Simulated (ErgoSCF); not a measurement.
# HNC (hydrogen isocyanide): HF/aug-cc-pVTZ

What is the vertical electron affinity of HNC (hydrogen isocyanide) at HF/aug-cc-pVTZ? 

The calculation is run with ErgoSCF 3.8.

9 further runs of the same task are left out: 2 that didn't finish, 7 set aside as unsound or not needed.

**Experimental background.**

NIST CCCBDB quotes, for the gas: dipole moment 3.05 D.

How close the calculation comes is told below.

## (1) Starting point

The species is HNC (3 atoms), meant as a singlet with charge 0. As SMILES, `[C-]#[NH+]`. Geometry: relaxed at PBE0-D4/def2-TZVP.

Bond lengths: C1–N2 1.163 Å, N2–H3 0.997 Å. Angles: C1–N2–H3 180.0°.

## (2) The energy at HF/aug-cc-pVTZ

The input, ergo.in:

```
set_nthreads(1)
molecule_inline
C   -1.17818755   1.66961083  -0.45644445
N    0.05935630  -0.08328023   0.02305466
H    1.11883125  -1.58633060   0.43338979
EOF
scf.max_number_of_iterations = 120
basis = "aug-cc-pVTZ"
scf.use_diagonalization = 1
scf.output_mulliken_pop = 1
tmpdir = "."
run "HF"
```

The basis set aug-cc-pVTZ is read from a file made from the Basis Set Exchange's data (not shown).

On the command line:

```console
$ ergo < ergo.in
```

Log, cut to the lines that bear on the results:

```text
[...]
INSC SCF_general constructor, number of basis functions: 115
[...]
INSC Energy   1 =        -12.76824807711
[...]
INDE E_LUMO =          0.02269739994
[...]
INSC Energy  14 =        -92.89393781503  ( diff     -0.000000000001407 )
[...]
RESC CONVERGED after  14 iterations.
RESC FINAL ENERGY:        -92.89393781503
[...]
INSC SCF: dipole_moment_x [atomic units] =       0.64250277
INSC SCF: dipole_moment_y [atomic units] =      -0.91109797
INSC SCF: dipole_moment_z [atomic units] =       0.24887039
[...]
```

Wall time 2.4 min (1 thread of Arm Neoverse V1, shared host); peak memory 0.35 GiB.

## (3) The doublet anion

The input, run.inp:

```
set_nthreads(1)
scf.max_number_of_iterations = 120
scf.output_mulliken_pop = 1
charge = -1
basis = "aug-cc-pVTZ"
scf.use_diagonalization = 1
spin_polarization = 1
tmpdir = "."
molecule_inline Angstrom
C       -0.623470       0.883520      -0.241540
N        0.031410      -0.044070       0.012200
H        0.592060      -0.839450       0.229340
EOF
run "HF"
```

The basis set aug-cc-pVTZ is read from a file made from the Basis Set Exchange's data (not shown).

On the command line:

```console
$ ergo run.inp
```

Log, cut to the lines that bear on the results:

```text
[...]
INSC SCF_general constructor, number of basis functions: 115
[...]
INSC Energy   1 =        -12.87513699966
[...]
INDE E_LUMO =          0.15892174100
[...]
INSC Energy  19 =        -92.87275434637  ( diff     -0.000000000008214 )
[...]
RESC CONVERGED after  19 iterations.
RESC FINAL ENERGY:        -92.87275434637
RESC FINAL <S2> =          0.75010477571
[...]
INSC SCF: dipole_moment_x [atomic units] =      -1.76105865
INSC SCF: dipole_moment_y [atomic units] =       2.49856382
INSC SCF: dipole_moment_z [atomic units] =      -0.68204499
[...]
```

Run time: 5.2 min. Hardware: 1 thread of Arm Neoverse V1, shared host; peak memory 0.35 GiB.

## (4) Summary of results

At HF/aug-cc-pVTZ:

| quantity | value |
| --- | --- |
| singlet HNC: total energy | -92.89394 Eh |
| singlet HNC: dipole moment | 2.90 D |
| doublet anion: total energy | -92.87275 Eh |
| doublet anion: ⟨S²⟩ | 0.750 |
| vertical electron affinity (to the doublet anion) | -0.576 eV |

In words: The anion lies 0.58 eV (55.6 kJ/mol) above the neutral: the electron isn't bound at this level, and such a value depends on the basis. Hartree–Fock misses the correlation that binds many anions. Mulliken charges (singlet HNC) run from -0.35 on C1 to +0.33 on H3; in a basis this large or diffuse they mean little. At HF/aug-cc-pVTZ: The measured dipole moment is 3.05 D (NIST CCCBDB); the computed value is 0.15 D (5 %) too low.
